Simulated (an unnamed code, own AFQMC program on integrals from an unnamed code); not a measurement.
**SiO (triplet): AFQMC on the coupled-cluster ladder at distance Si1–O2 = 4.673 Å, 6-31G**

Aim: compute SiO (triplet) with auxiliary-field quantum Monte Carlo on the same integrals as coupled cluster, and set the energies side by side.

The runs use the unnamed code, Gaussian basis, and an in-house AFQMC program on its integrals; all values are calculated; 6-31G, frozen cores.

To be run: Full CI; PBE (unrestricted); r2SCAN (unrestricted); PBE0 (unrestricted); B3LYP (unrestricted); CCSD(T) on UHF; Full CI; wB97M-V (unrestricted); Full CI (quintet); B2PLYP (unrestricted); CCSDT(Q) on UHF; CCSDTQ on UHF; Phaseless AFQMC, CISD trial on UHF; Free-projection AFQMC, CID trial on UHF; Free-projection AFQMC, first-order trial on UHF; CCSD(T) on ROHF; Full CI; Free-projection AFQMC, first-order trial on ROHF.

9 further runs of the same task are left out: 1 for a known fault of the program, 8 that didn't finish. Runs told in other sessions of the task aren't counted.

## (1) What is computed

The geometry derives from a PBE0/def2-TZVP stationary point (not a proven minimum). One bond is set to the value named and the two fragments are kept rigid.

2 atoms, charge 0, spin multiplicity 3.

Atoms are counted from 1 here; the program's logs count them from 0.

No contacts short enough for the rule that draws bonds.

## (2) Full CI

Input file in.yaml:

```yaml
crystal:
  periodic: [false, false, false]
  atoms:
    - {symbol: Si, position_ang: [0.000000, 0.000000, 0.000000]}
    - {symbol: O, position_ang: [0.000000, 0.000000, 4.673000]}
basis:
  gaussian: {orbitals: 6-31G}
magnetization: {spin_polarized: false, initial_magnetization: 2}
correlation: {method: fci, electrons: outside_noble_gas}
```

On the command line:

```sh
> dft run in.yaml --threads 1 --pin off --events-out ev --progress --plain --max-ram 24576MiB --backend cuda --devices 0, --max-vram 18GiB
```

Log, shortened:

```text
Functional definition: HF
  name "HF"
  cite "Fock, Z. Phys. 61, 126 (1930) doi:10.1007/BF01340294"
  parent pbe
[...]
356 factors; integrals over basis functions are off by at most 3.0e-8 eV
[...]
mean field -9892.64434647 eV, -363.5479742576 hartree, gradient 1.6e-6 eV, S^2 2.000000; 21 other end points of the search recorded, 0 dependent functions left out
[...]
determinant -9892.64434647 eV, -363.5479742576 hartree, with singles and doubles -9895.40271055 eV, -363.6493422678 hartree
determinant -9892.63774496 eV, -363.5477316565 hartree, with singles and doubles -9895.39908681 eV, -363.6492090979 hartree
[...]
determinant -9892.63774496 eV, -363.5477316565 hartree, with singles and doubles -9895.39257713 eV, -363.6489698716 hartree
determinant -9892.62801566 eV, -363.5473741115 hartree, with singles and doubles -9895.38349836 eV, -363.6486362328 hartree
determinant -9892.62309712 eV, -363.5471933586 hartree, with singles and doubles -9895.37942410 eV, -363.6484865065 hartree
unrestricted determinant -9893.77111620 eV, -363.5893822814 hartree, S^2 3.0036
6 core orbitals not correlated: weight in the atoms' cores, before any rotation towards them, 1.000 or more for the frozen orbitals, at most 0.000 for the correlated occupied ones
reference -9892.64434647 eV, -363.5479742576 hartree; 6, 4 occupied and 10, 12 virtual orbitals, 356 factors
state -9896.54810977 eV, -363.6914349127 hartree
Total energy: -9896.54810977 eV, -363.6914349127 hartree
```

It took 24 s on 1 × NVIDIA H100 80GB HBM3 with 1 thread of AMD EPYC 7R13 (Zen 3), shared host; peak host memory 1.5 GiB.

From the report: 4,777,056 determinants, symmetry A1.

## (3) PBE (unrestricted)

Input file in.yaml:

```yaml
crystal:
  periodic: [false, false, false]
  atoms:
    - {symbol: Si, position_ang: [0.000000, 0.000000, 0.000000]}
    - {symbol: O, position_ang: [0.000000, 0.000000, 4.673000]}
basis:
  gaussian: {orbitals: 6-31G}
magnetization: {spin_polarized: true, initial_magnetization: 2}
hamiltonian: {xc: {name: PBE}}
output: {orbitals: {seedname: orbitals}}
```

On the command line:

```sh
> dft run in.yaml --threads 1 --pin off --events-out ev --progress --plain --max-ram 8192MiB --backend cpu
```

Log, shortened:

```text
Functional definition: PBE
  name "PBE"
  cite "Perdew, Burke & Ernzerhof, Phys. Rev. Lett. 77, 3865 (1996) doi:10.1103/PhysRevLett.77.3865"
  parent pbe
[...]
215 factors; integrals over basis functions are off by at most 2.9e-4 eV
[...]
mean field -9909.42175654 eV, -364.1645327054 hartree, gradient 4.9e-7 eV, S^2 2.837407; 36 other end points of the search recorded, 0 dependent functions left out
reference -9909.42178288 eV, -364.1645336735 hartree; 12, 10 occupied and 10, 12 virtual orbitals, 215 factors
Total energy: -9909.42178288 eV, -364.1645336735 hartree
```

Wall time 16 s (1 thread of AMD EPYC 7R13 (Zen 3), shared host); peak memory 1.5 GiB.

From the report: ⟨S²⟩ of the determinant 2.837 (pure triplet: 2.00). The determinant of PBE (⟨S²⟩ 2.84) is far from a pure spin state, so its energy mixes those of several spin states; that is harmless only where they are near-degenerate.

## (4) r2SCAN (unrestricted)

Edit in.yaml of step 3 so:

```diff
@@ -8,3 +8,2 @@
 magnetization: {spin_polarized: true, initial_magnetization: 2}
-hamiltonian: {xc: {name: PBE}}
-output: {orbitals: {seedname: orbitals}}
+hamiltonian: {xc: {name: r2SCAN}}
```

The command is unchanged.

Log, shortened:

```text
Functional definition: r2SCAN
  name "r2SCAN"
  cite "Furness, Kaplan, Ning, Perdew & Sun, J. Phys. Chem. Lett. 11, 8208 (2020) doi:10.1021/acs.jpclett.0c02405"
  cite "Furness, Kaplan, Ning, Perdew & Sun, J. Phys. Chem. Lett. 11, 9248 (2020) doi:10.1021/acs.jpclett.0c03077"
  parent r2scan
[...]
215 factors; integrals over basis functions are off by at most 2.9e-4 eV
[...]
mean field -9913.83143813 eV, -364.3265855150 hartree, gradient 2.0e-6 eV, S^2 2.906554; 17 other end points of the search recorded, 0 dependent functions left out
reference -9913.83144755 eV, -364.3265858611 hartree; 12, 10 occupied and 10, 12 virtual orbitals, 215 factors
Total energy: -9913.83144755 eV, -364.3265858611 hartree
```

Run time: 19 s. Hardware: 1 thread of AMD EPYC 7R13 (Zen 3), shared host; peak memory 1.5 GiB.

From the report: ⟨S²⟩ of the determinant 2.907 (pure triplet: 2.00). The determinant of r2SCAN (⟨S²⟩ 2.91) is far from a pure spin state, so its energy mixes those of several spin states; that is harmless only where they are near-degenerate.

## (5) PBE0 (unrestricted)

Edit in.yaml of step 4 so:

```diff
@@ -8,2 +8,3 @@
 magnetization: {spin_polarized: true, initial_magnetization: 2}
-hamiltonian: {xc: {name: r2SCAN}}
+hamiltonian: {xc: {name: PBE0}}
+output: {orbitals: {seedname: orbitals}}
```

Same command.

Log, shortened:

```text
Functional definition: PBE0
  name "PBE0"
  cite "Adamo & Barone, J. Chem. Phys. 110, 6158 (1999) doi:10.1063/1.478522"
  cite "Perdew, Burke & Ernzerhof, Phys. Rev. Lett. 77, 3865 (1996) doi:10.1103/PhysRevLett.77.3865"
  parent pbe
[...]
215 factors; integrals over basis functions are off by at most 2.9e-4 eV
[...]
mean field -9910.31606237 eV, -364.1973978386 hartree, gradient 3.8e-6 eV, S^2 2.976078; 18 other end points of the search recorded, 0 dependent functions left out
reference -9910.31608254 eV, -364.1973985799 hartree; 12, 10 occupied and 10, 12 virtual orbitals, 215 factors
Total energy: -9910.31608254 eV, -364.1973985799 hartree
```

It took 7 s on 1 thread of AMD EPYC 7R13 (Zen 3), shared host; peak memory 1.5 GiB.

From the report: ⟨S²⟩ of the determinant 2.976 (pure triplet: 2.00). The determinant of PBE0 (⟨S²⟩ 2.98) is far from a pure spin state, so its energy mixes those of several spin states; that is harmless only where they are near-degenerate.

## (6) B3LYP (unrestricted)

Edit in.yaml of step 5 so:

```diff
@@ -8,3 +8,2 @@
 magnetization: {spin_polarized: true, initial_magnetization: 2}
-hamiltonian: {xc: {name: PBE0}}
-output: {orbitals: {seedname: orbitals}}
+hamiltonian: {xc: {name: B3LYP}}
```

Launched as before.

Log, shortened:

```text
Functional definition: B3LYP
  name "B3LYP"
  cite "Stephens, Devlin, Chabalowski & Frisch, J. Phys. Chem. 98, 11623 (1994) doi:10.1021/j100096a001"
  cite "Becke, Phys. Rev. A 38, 3098 (1988) doi:10.1103/PhysRevA.38.3098"
  cite "Lee, Yang & Parr, Phys. Rev. B 37, 785 (1988) doi:10.1103/PhysRevB.37.785"
  cite "Vosko, Wilk & Nusair, Can. J. Phys. 58, 1200 (1980) doi:10.1139/p80-159"
[...]
215 factors; integrals over basis functions are off by at most 2.9e-4 eV
[...]
mean field -9916.34407031 eV, -364.4189230446 hartree, gradient 2.6e-6 eV, S^2 2.932319; 19 other end points of the search recorded, 0 dependent functions left out
reference -9916.34425515 eV, -364.4189298373 hartree; 12, 10 occupied and 10, 12 virtual orbitals, 215 factors
Total energy: -9916.34425515 eV, -364.4189298373 hartree
```

It took 7 s on 1 thread of AMD EPYC 7R13 (Zen 3), shared host; peak memory 1.5 GiB.

From the report: ⟨S²⟩ of the determinant 2.932 (pure triplet: 2.00). The determinant of B3LYP (⟨S²⟩ 2.93) is far from a pure spin state, so its energy mixes those of several spin states; that is harmless only where they are near-degenerate.

## (7) CCSD(T) on UHF

Edit in.yaml of step 6 so:

```diff
@@ -8,2 +8,2 @@
 magnetization: {spin_polarized: true, initial_magnetization: 2}
-hamiltonian: {xc: {name: B3LYP}}
+correlation: {method: ccsd_t, electrons: outside_noble_gas, hamiltonian_folder: ham}
```

On the command line:

```sh
> dft run in.yaml --threads 1 --pin off --events-out ev --progress --plain --max-ram 24576MiB --backend cuda --devices 0, --max-vram 18GiB
```

Log, shortened:

```text
Functional definition: HF
  name "HF"
  cite "Fock, Z. Phys. 61, 126 (1930) doi:10.1007/BF01340294"
  parent pbe
[...]
215 factors; integrals over basis functions are off by at most 2.9e-4 eV
[...]
mean field -9893.77110375 eV, -363.5893818239 hartree, gradient 7.9e-10 eV, S^2 3.003570; 55 other end points of the search recorded, 0 dependent functions left out
determinant -9893.77110375 eV, -363.5893818239 hartree, with singles and doubles -9896.45840754 eV, -363.6881384168 hartree
[...]
reference -9893.77110375 eV, -363.5893818239 hartree; 6, 4 occupied and 10, 12 virtual orbitals, 215 factors
second order -1.78404088 eV of doubles, -0.00000000 eV of singles
cycle   1  -2.66734218 eV  change   -4.7e-7 eV  update   6.9e-6
[...]
cycle   5  -2.66733423 eV  change    3.6e-6 eV  update   2.8e-6
perturbative correction -0.09069071 eV, -0.0033328223 hartree
WARN: these amplitudes may be one of several solutions (largest doubles amplitude 0.80, level shift 0.00 eV)
Total energy: -9896.52912870 eV, -363.6907373713 hartree
```

Run time: 62 s. Hardware: 1 × NVIDIA H100 80GB HBM3 with 1 thread of AMD EPYC 7R13 (Zen 3), shared host; peak host memory 1.5 GiB.

From the report: ⟨S²⟩ of the determinant 3.004 (pure triplet: 2.00); correlation -2.7580 eV; T1 0.004; largest double amplitude 0.80. The determinant of CCSD(T) (⟨S²⟩ 3.00) is far from a pure spin state, so its energy mixes those of several spin states; high orders of coupled cluster remove much of that, low ones don't. The report flags that the cluster equations may have other roots.

This run also writes the integrals to the folder ham.

## (8) Full CI

Input file in.yaml:

```yaml
hamiltonian:
  integrals:
    folder: ../ham
correlation: {method: fci}
```

Same command.

Log:

```text
Functional definition: HF
  name "HF"
  cite "Fock, Z. Phys. 61, 126 (1930) doi:10.1007/BF01340294"
  parent pbe
  exchange = exact_x
  correlation = 0
reference -9893.77110375 eV, -363.5893818239 hartree; 6, 4 occupied and 10, 12 virtual orbitals, 215 factors
state -9896.54961259 eV, -363.6914901405 hartree
Total energy: -9896.54961259 eV, -363.6914901405 hartree
```

Wall time 13 s (1 × NVIDIA H100 80GB HBM3 with 1 thread of AMD EPYC 7R13 (Zen 3), shared host); peak host memory 1.5 GiB.

From the report: 3,644,832 determinants.

## (9) wB97M-V (unrestricted)

Input file in.yaml:

```yaml
crystal:
  periodic: [false, false, false]
  atoms:
    - {symbol: Si, position_ang: [0.000000, 0.000000, 0.000000]}
    - {symbol: O, position_ang: [0.000000, 0.000000, 4.673000]}
basis:
  gaussian: {orbitals: 6-31G}
magnetization: {spin_polarized: true, initial_magnetization: 2}
hamiltonian: {xc: {name: wB97M-V}}
output: {orbitals: {seedname: orbitals}}
```

On the command line:

```sh
> dft run in.yaml --threads 1 --pin off --events-out ev --progress --plain --max-ram 8192MiB --backend cpu
```

Log, shortened:

```text
Functional definition: wB97M-V
  name "wB97M-V"
  cite "Mardirossian & Head-Gordon, J. Chem. Phys. 144, 214110 (2016) doi:10.1063/1.4952647"
  cite "Becke, J. Chem. Phys. 107, 8554 (1997) doi:10.1063/1.475007"
  cite "Vydrov & Van Voorhis, J. Chem. Phys. 133, 244103 (2010) doi:10.1063/1.3521275"
  # Of w^i u^j: cxij and so on, Table III.
[...]
  gx(w, u) = 1 - cx + cx01*u + cx10*w
[...]
215 factors; integrals over basis functions are off by at most 2.9e-4 eV
103 factors; integrals over basis functions are off by at most 3.5e-6 eV
[...]
mean field -9914.66597108 eV, -364.3572540353 hartree, gradient 8.9e-7 eV, S^2 3.001944; 18 other end points of the search recorded, 0 dependent functions left out
reference -9914.66599873 eV, -364.3572550513 hartree; 12, 10 occupied and 10, 12 virtual orbitals, 215 factors
Total energy: -9914.66599873 eV, -364.3572550513 hartree
```

It took 45 s on 1 thread of AMD EPYC 7R13 (Zen 3), shared host; peak memory 1.5 GiB.

From the report: ⟨S²⟩ of the determinant 3.002 (pure triplet: 2.00). The determinant of wB97M-V (⟨S²⟩ 3.00) is far from a pure spin state, so its energy mixes those of several spin states; that is harmless only where they are near-degenerate.

## (10) Full CI (quintet)

Input file in.yaml:

```yaml
crystal:
  periodic: [false, false, false]
  atoms:
    - {symbol: Si, position_ang: [0.000000, 0.000000, 0.000000]}
    - {symbol: O, position_ang: [0.000000, 0.000000, 4.673000]}
basis:
  gaussian: {orbitals: 6-31G}
magnetization: {spin_polarized: false, initial_magnetization: 4}
correlation: {method: fci, electrons: outside_noble_gas}
```

On the command line:

```sh
> dft run in.yaml --threads 1 --pin off --events-out ev --progress --plain --max-ram 24576MiB --backend cuda --devices 0, --max-vram 18GiB
```

Log, shortened:

```text
Functional definition: HF
  name "HF"
  cite "Fock, Z. Phys. 61, 126 (1930) doi:10.1007/BF01340294"
  parent pbe
[...]
356 factors; integrals over basis functions are off by at most 3.0e-8 eV
[...]
mean field -9894.25602362 eV, -363.6072023005 hartree, gradient 4.0e-9 eV, S^2 6.000000; 20 other end points of the search recorded, 0 dependent functions left out
[...]
determinant -9894.23804059 eV, -363.6065414364 hartree, with singles and doubles -9896.50742447 eV, -363.6899397556 hartree
6 core orbitals not correlated: weight in the atoms' cores, before any rotation towards them, 1.000 or more for the frozen orbitals, at most 0.000 for the correlated occupied ones
reference -9894.25602362 eV, -363.6072023005 hartree; 7, 3 occupied and 9, 13 virtual orbitals, 356 factors
state -9896.54728190 eV, -363.6914044892 hartree
Total energy: -9896.54728190 eV, -363.6914044892 hartree
```

It took 19 s on 1 × NVIDIA H100 80GB HBM3 with 1 thread of AMD EPYC 7R13 (Zen 3), shared host; peak host memory 1.5 GiB.

From the report: 1,602,656 determinants, symmetry A1.

## (11) B2PLYP (unrestricted)

Input file in.yaml:

```yaml
crystal:
  periodic: [false, false, false]
  atoms:
    - {symbol: Si, position_ang: [0.000000, 0.000000, 0.000000]}
    - {symbol: O, position_ang: [0.000000, 0.000000, 4.673000]}
basis:
  gaussian: {orbitals: 6-31G}
magnetization: {spin_polarized: true, initial_magnetization: 2}
hamiltonian: {xc: {name: B2PLYP}}
correlation: {electrons: outside_noble_gas}
```

On the command line:

```sh
> dft run in.yaml --threads 1 --pin off --events-out ev --progress --plain --max-ram 8192MiB --backend cpu
```

Log, shortened:

```text
Functional definition: B2PLYP
  name "B2PLYP"
  cite "Grimme, J. Chem. Phys. 124, 034108 (2006) doi:10.1063/1.2148954"
  cite "Becke, Phys. Rev. A 38, 3098 (1988) doi:10.1103/PhysRevA.38.3098"
  cite "Lee, Yang & Parr, Phys. Rev. B 37, 785 (1988) doi:10.1103/PhysRevB.37.785"
[...]
215 factors; integrals over basis functions are off by at most 2.9e-4 eV
[...]
mean field -9909.60077505 eV, -364.1711115144 hartree, gradient 1.0e-6 eV, S^2 3.002107; 30 other end points of the search recorded, 0 dependent functions left out
6 core orbitals not correlated: weight in the atoms' cores, before any rotation towards them, 1.000 or more for the frozen orbitals, at most 0.000 for the correlated occupied ones
reference -9909.60089635 eV, -364.1711159721 hartree; 6, 4 occupied and 10, 12 virtual orbitals, 215 factors
second order -2.17254237 eV of doubles, -0.00000000 eV of singles
Total energy: -9910.18748279 eV, -364.1926726261 hartree
```

Wall time 16 s (1 thread of AMD EPYC 7R13 (Zen 3), shared host); peak memory 1.5 GiB.

From the report: ⟨S²⟩ of the determinant 3.002 (pure triplet: 2.00). The determinant of B2PLYP (⟨S²⟩ 3.00) is far from a pure spin state, so its energy mixes those of several spin states; that is harmless only where they are near-degenerate.

## (12) CCSDT(Q) on UHF

Edit in.yaml of step 11 so:

```diff
@@ -8,3 +8,2 @@
 magnetization: {spin_polarized: true, initial_magnetization: 2}
-hamiltonian: {xc: {name: B2PLYP}}
-correlation: {electrons: outside_noble_gas}
+correlation: {method: ccsdt_q, electrons: outside_noble_gas}
```

On the command line:

```sh
> dft run in.yaml --threads 1 --pin off --events-out ev --progress --plain --max-ram 24576MiB --backend cuda --devices 0, --max-vram 18GiB
```

Log, shortened:

```text
Functional definition: HF
  name "HF"
  cite "Fock, Z. Phys. 61, 126 (1930) doi:10.1007/BF01340294"
  parent pbe
[...]
356 factors; integrals over basis functions are off by at most 3.0e-8 eV
[...]
mean field -9893.77111641 eV, -363.5893822892 hartree, gradient 6.8e-10 eV, S^2 3.003570; 53 other end points of the search recorded, 0 dependent functions left out
determinant -9893.77111641 eV, -363.5893822892 hartree, with singles and doubles -9896.45834715 eV, -363.6881361974 hartree
[...]
reference -9893.77111641 eV, -363.5893822892 hartree; 6, 4 occupied and 10, 12 virtual orbitals, 356 factors
second order -1.78409209 eV of doubles, -0.00000000 eV of singles
cycle   1  -2.11368914 eV  change   -3.3e-1 eV  update   5.5e-2
[...]
cycle  80  -2.77285474 eV  change   -1.0e-7 eV  update   1.0e-6
perturbative correction -0.00201040 eV, -0.0000738808 hartree
WARN: these amplitudes may be one of several solutions (largest doubles amplitude 0.96, level shift 0.00 eV)
Total energy: -9896.54598155 eV, -363.6913567023 hartree
```

Run time: 19 s. Hardware: 1 × NVIDIA H100 80GB HBM3 with 1 thread of AMD EPYC 7R13 (Zen 3), shared host; peak host memory 1.5 GiB.

From the report: ⟨S²⟩ of the determinant 3.004 (pure triplet: 2.00); correlation -2.7749 eV; T1 0.003; largest double amplitude 0.96. The determinant of CCSDT(Q) (⟨S²⟩ 3.00) is far from a pure spin state, so its energy mixes those of several spin states; high orders of coupled cluster remove much of that, low ones don't. The report flags that the cluster equations may have other roots.

[end of part 1 of 3]
